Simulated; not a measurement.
### Question
In₂O₃ (corundum, space group No. 167) is relaxed with PBEsol in a plane-wave PAW code. What lattice parameters of the conventional cell result?

### Answer
a = 5.513 Å, c = 14.534 Å.

### Question
Give the free coordinates with the occupied sites.

### Answer
In one choice of origin and axes:

```tsv
atom	site	symmetry	x	y	z
In	12c	3.	0.0000	0.0000	0.1426
O	18e	.2	0.2958	0.2958	0.2500
```

### Question
Is it a metal or does it have a gap at this level?

### Answer
A gap of 1.11 eV, indirect.

Measured, for comparison: gap (eV) 3.02 [optical gap; temperature not stated; as given in Jiangang He, Cesare Franchini, Journal of Physics Condensed Matter (2017), arXiv:1706.08159] against 1.11 (1.11 with spin–orbit coupling); HSE06 2.73. The calculation is for a static lattice.

Space group R-3c (corundum). The workflow started from a Materials Project entry (that database holds measured and hypothetical structures alike); the Crystallography Open Database files this formula in space group No. 167, but the cells were not matched. It is not the phase usual at ambient conditions (space group No. 206). The cell was relaxed with PBEsol under the symmetry of its start; its stability against distortions is not shown here. Scalar-relativistic: spin–orbit coupling is off unless named, which matters more the heavier the elements.

Potentials: the earlier of the program's two PAW sets. The files were generated under PBE; for other functionals the program regenerates the frozen cores, and for LDA and PBEsol the local potential too.
